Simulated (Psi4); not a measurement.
# C3H3NO (oxazole): B3LYP/6-31G(d) (Cartesian functions)

What is the vertical ionisation energy of C3H3NO (oxazole) at B3LYP/6-31G* (Cartesian functions)? 

The calculation is run with Psi4 1.11.

1 further run of the same task is left out (set aside as unsound or not needed).

**Experimental background.**

From NIST CCCBDB, for the gas: dipole moment 1.5 D.

The results are compared with them further down.

### Step 1. Starting point

The species is C3H3NO (8 atoms), meant as a singlet with charge 0. As SMILES, `c1cocn1`. Geometry: relaxed at PBE0-D4/def2-TZVP.

Bond lengths: C1–C2 1.348 Å, C2–O3 1.358 Å, O3–C4 1.344 Å, C1–N5 1.382 Å, C4–N5 1.285 Å, C1–H6 1.078 Å, C2–H7 1.076 Å, C4–H8 1.079 Å. Some angles: C1–C2–O3 107.9°, C2–C1–N5 109.0°, C2–O3–C4 104.3°, O3–C4–N5 114.7°, C1–N5–C4 104.2°, C1–C2–H7 135.2°, O3–C2–H7 117.0°, C2–C1–H6 129.0°, N5–C1–H6 122.1°, O3–C4–H8 116.9°.

### Step 2. Energy and forces at B3LYP/6-31G(d) (Cartesian functions)

c3h3no.in reads:

```
memory 1600 MB

molecule mol {
  0 1
  C     -0.061900     0.929600     0.395600
  C      1.003400     0.196300     0.014100
  O      0.543600    -0.991000    -0.459600
  C     -0.792200    -0.904500    -0.335200
  N     -1.214100     0.202900     0.162800
  H     -0.086300     1.920900     0.818200
  H      2.069100     0.345200     0.007300
  H     -1.369200    -1.756600    -0.659100
  symmetry c1
}

set basis 6-31G*
set puream false
set e_convergence 1e-09
set d_convergence 1e-08
set scf_type pk
set dft_radial_points 99
set dft_spherical_points 590

e_tot, wfn = gradient("b3lyp", return_wfn=True)
oeprop(wfn, "WIBERG_LOWDIN_INDICES", "LOWDIN_CHARGES", "QUADRUPOLE", title="B3LYP")
```

On the command line:

```sh
$ psi4 c3h3no.in c3h3no.out -n 1
```

c3h3no.out:

```text
[...]
  Running in c1 symmetry.
[...]
  Nuclear repulsion =  164.211462562789649
[...]
  Multiplicity = 1
[...]
  Nalpha       = 18
  Nbeta        = 18
[...]
    Number of basis functions: 81
[...]
   @RKS iter   1:  -245.86577466951738    1.88491e-02   7.89860e-03 ADIIS/DIIS
[...]
   @RKS iter  12:  -246.06933412808451   -1.28750e-11   6.21115e-09 DIIS
[...]
    Orbital Energies [Eh]
    ---------------------
    Doubly Occupied:
       1A    -19.232893     2A    -14.331793     3A    -10.272405
       4A    -10.245983     5A    -10.215137     6A     -1.144001
       7A     -0.925198     8A     -0.771244     9A     -0.631276
      10A     -0.602384    11A     -0.549120    12A     -0.476927
      13A     -0.463471    14A     -0.430244    15A     -0.400553
      16A     -0.323295    17A     -0.289840    18A     -0.252134
[...]
  @RKS Final Energy:  -246.06933412808451
   => Energetics <=
    Nuclear Repulsion Energy =            164.2114625627896487
    One-Electron Energy =                -658.3261962094198907
    Two-Electron Energy =                 274.6509690343610828
    DFT Exchange-Correlation Energy =     -26.6055695158153043
    Empirical Dispersion Energy =           0.0000000000000000
    VV10 Nonlocal Energy =                  0.0000000000000000
    Total Energy =                       -246.0693341280845061
[...]
  -Total Gradient:
     Atom            X                  Y                   Z
    ------   -----------------  -----------------  -----------------
       1        0.000455363083    -0.006985174769    -0.002989642638
       2       -0.010208839261    -0.004279178419    -0.001178425850
       3       -0.008355027448     0.010022617477     0.004844241654
       4        0.006913367358     0.008771730403     0.003243001363
       5        0.011940278497    -0.006997288729    -0.003745663931
       6        0.000451545047    -0.001857885547    -0.000813274302
       7       -0.001660137831     0.000254302303     0.000217512062
       8        0.000460804656     0.001072378057     0.000423043862
[...]
 Multipole Moments:
 ------------------------------------------------------------------------------------
     Multipole            Electronic (a.u.)      Nuclear  (a.u.)        Total (a.u.)
 ------------------------------------------------------------------------------------
 L = 1.  Multiply by 2.5417464519 to convert [e a0] to [Debye]
 Dipole X            :         -0.2225434            0.8217875            0.5992442
 Dipole Y            :         -0.9506990            0.8734873           -0.0772117
 Dipole Z            :         -0.3890331            0.3168133           -0.0722197
 Magnitude           :                                                    0.6084989
 L = 2.  Multiply by 1.3450342976 to convert [e a0^2] to [Debye ang]
 Quadrupole XX       :       -122.7564690          101.7272609          -21.0292081
 Quadrupole XY       :         -3.4110709            6.1367199            2.7256490
[...]
```

It took 16 s on 1 thread of Intel Xeon 6975P-C (Granite Rapids), shared host; peak memory 0.78 GiB.

### Step 3. The doublet cation at the same level

c3h3no.json reads:

```json
{
 "schema_name": "qcschema_input",
 "schema_version": 1,
 "molecule": {
  "schema_name": "qcschema_molecule",
  "schema_version": 2,
  "symbols": ["C", "C", "O", "C", "N", "H", "H", "H"],
  "geometry": [-0.11697405, 1.75668941, 0.74757565, 1.89615119, 0.37095324, 0.02664514, 1.02725512, -1.87271859, -0.86851813, -1.49704104, -1.70925728, -0.6334362, -2.29431649, 0.38342543, 0.30764741, -0.16308336, 3.62997491, 1.54617392, 3.91003232, 0.65233346, 0.013795, -2.58741301, -3.31949291, -1.24551849],
  "molecular_charge": 1,
  "molecular_multiplicity": 2,
  "fix_symmetry": "c1"
 },
 "driver": "gradient",
 "model": {
  "method": "b3lyp",
  "basis": "6-31G*"
 },
 "keywords": {
  "reference": "uks",
  "puream": false,
  "e_convergence": 1e-09,
  "d_convergence": 1e-08,
  "scf_type": "pk",
  "dft_radial_points": 99,
  "dft_spherical_points": 590,
  "maxiter": 200,
  "scf_properties": ["MULLIKEN_CHARGES", "LOWDIN_CHARGES", "WIBERG_LOWDIN_INDICES"]
 }
}
```

On the command line:

```sh
$ psi4 --qcschema c3h3no.json -n 1 --memory 1600MB
```

stdout (excerpt; [...] marks lines left out):

```text
[...]
  Running in c1 symmetry.
[...]
  Nuclear repulsion =  164.211462584441165
[...]
  Multiplicity = 2
[...]
  Nalpha       = 18
  Nbeta        = 17
[...]
    Number of basis functions: 81
[...]
   @UKS iter   1:  -245.60714301605466    2.77481e-01   6.13345e-03 DIIS/ADIIS
[...]
   @UKS iter  17:  -245.71769181591497   -9.37916e-13   6.15921e-09 DIIS
[...]
   @S^2 Observed:                7.577600421E-01
[...]
  @UKS Final Energy:  -245.71769181591497
   => Energetics <=
    Nuclear Repulsion Energy =            164.2114625844411648
    One-Electron Energy =                -648.2653952915178479
    Two-Electron Energy =                 264.6700418912766963
    DFT Exchange-Correlation Energy =     -26.3338010001149847
    Empirical Dispersion Energy =           0.0000000000000000
    VV10 Nonlocal Energy =                  0.0000000000000000
    Total Energy =                       -245.7176918159149750
[...]
 Multipole Moments:
[...]
  Mulliken Charges: (a.u.)
   Center  Symbol    Alpha    Beta     Spin     Total
       1     C     3.09224  2.83279  0.25946  0.07497
       2     C     3.13979  2.62363  0.51616  0.23658
       3     O     4.13020  4.17826 -0.04805 -0.30846
       4     C     2.97856  2.63424  0.34433  0.38720
       5     N     3.64253  3.66312 -0.02059 -0.30564
       6     H     0.34563  0.35810 -0.01247  0.29627
       7     H     0.33285  0.35472 -0.02187  0.31243
       8     H     0.33819  0.35515 -0.01697  0.30666
   Total alpha = 18.00000, Total beta = 17.00000, Total charge =  1.00000
[...]
  -Total Gradient:
     Atom            X                  Y                   Z
    ------   -----------------  -----------------  -----------------
       1        0.085012550348    -0.024803418909    -0.016112512739
       2       -0.047997939699     0.056697027445     0.027201559693
       3       -0.031496974317    -0.004110353971     0.000354000145
       4        0.001879587310     0.027750713505     0.011637917036
       5       -0.004643209052    -0.053574372137    -0.022438248010
       6        0.000383375544    -0.004334780576    -0.001864687370
       7       -0.005929543606    -0.001281705490    -0.000150694663
       8        0.002789518931     0.003658247853     0.001373396594
[...]
```

The result, in JSON:

```text
{
 "driver": "gradient",
 "model": {
  "method": "b3lyp",
  "basis": "6-31G*"
 },
 "success": true,
 "return_result": [0.0850125503482563, -0.02480341890937307, -0.01611251273917142, -0.047997939699341186, 0.05669702744480542, 0.027201559692930033, -0.03149697431657114, -0.004110353970696812, 0.00035400014503048083, 0.001879587309610485, 0.027750713504725216, 0.011637917035559095, -0.00464320905233484, -0.053574372137120685, -0.022438248010076836, 0.0003833755442340138, -0.004334780575588559, -0.0018646873704714906, -0.005929543605623477, -0.0012817054896599907, -0.0001506946630193298, 0.0027895189308910495, 0.0036582478533045415, 0.0013733965939407289],
 "properties": {
  "calcinfo_nbasis": 81,
  "calcinfo_nmo": 81,
  "calcinfo_nalpha": 18,
  "calcinfo_nbeta": 17,
  "calcinfo_natom": 8,
  "nuclear_repulsion_energy": 164.21146258444116,
  "return_energy": -245.71769181591497,
  "return_gradient": [0.0850125503482563, -0.02480341890937307, -0.01611251273917142, -0.047997939699341186, 0.05669702744480542, 0.027201559692930033, -0.03149697431657114, -0.004110353970696812, 0.00035400014503048083, 0.001879587309610485, 0.027750713504725216, 0.011637917035559095, -0.00464320905233484, -0.053574372137120685, -0.022438248010076836, 0.0003833755442340138, -0.004334780575588559, -0.0018646873704714906, -0.005929543605623477, -0.0012817054896599907, -0.0001506946630193298, 0.0027895189308910495, 0.0036582478533045415, 0.0013733965939407289],
  "scf_one_electron_energy": -648.2653952915178,
  "scf_two_electron_energy": 264.6700418912767,
  "scf_xc_energy": -26.333801000114985,
  "scf_dipole_moment": [0.8245030665291166, 0.30107925716472006, 0.07350683191975027],
  "scf_total_energy": -245.71769181591497,
  "scf_total_gradient": [0.0850125503482563, -0.02480341890937307, -0.01611251273917142, -0.047997939699341186, 0.05669702744480542, 0.027201559692930033, -0.03149697431657114, -0.004110353970696812, 0.00035400014503048083, 0.001879587309610485, 0.027750713504725216, 0.011637917035559095, -0.00464320905233484, -0.053574372137120685, -0.022438248010076836, 0.0003833755442340138, -0.004334780575588559, -0.0018646873704714906, -0.005929543605623477, -0.0012817054896599907, -0.0001506946630193298, 0.0027895189308910495, 0.0036582478533045415, 0.0013733965939407289],
  "scf_iterations": 17
 }
}
```

Wall time 31 s (1 thread of Intel Xeon 6975P-C (Granite Rapids), shared host); peak memory 0.78 GiB.

### Step 4. Summary of results

At B3LYP/6-31G* (Cartesian functions):

| quantity | value |
| --- | --- |
| singlet C3H3NO: total energy | -246.06933 Eh |
| singlet C3H3NO: dipole moment | 1.55 D |
| singlet C3H3NO: HOMO energy | -6.86 eV |
| singlet C3H3NO: LUMO energy | 0.09 eV |
| singlet C3H3NO: HOMO–LUMO gap | 6.95 eV |
| singlet C3H3NO: largest force on an atom | 0.737 eV/Å |
| doublet cation: total energy | -245.71769 Eh |
| doublet cation: HOMO energy (highest over α and β) | -14.92 eV |
| doublet cation: LUMO energy (lowest over α and β) | -12.27 eV |
| doublet cation: ⟨S²⟩ | 0.758 |
| doublet cation: largest force on an atom | 4.629 eV/Å |
| vertical ionisation energy (to the doublet cation) | 9.569 eV |

**Reading.** Removing an electron at fixed nuclei costs 9.57 eV (923 kJ/mol). The largest force (singlet C3H3NO) is 0.74 eV/Å: the shape isn't a stationary point for this species at this level. The negative HOMO energy of the first species, 6.86 eV, lies 2.71 eV below that difference. At B3LYP/6-31G*: The measured dipole moment is 1.50 D (NIST CCCBDB); the computed value is 0.05 D (3 %) too high.
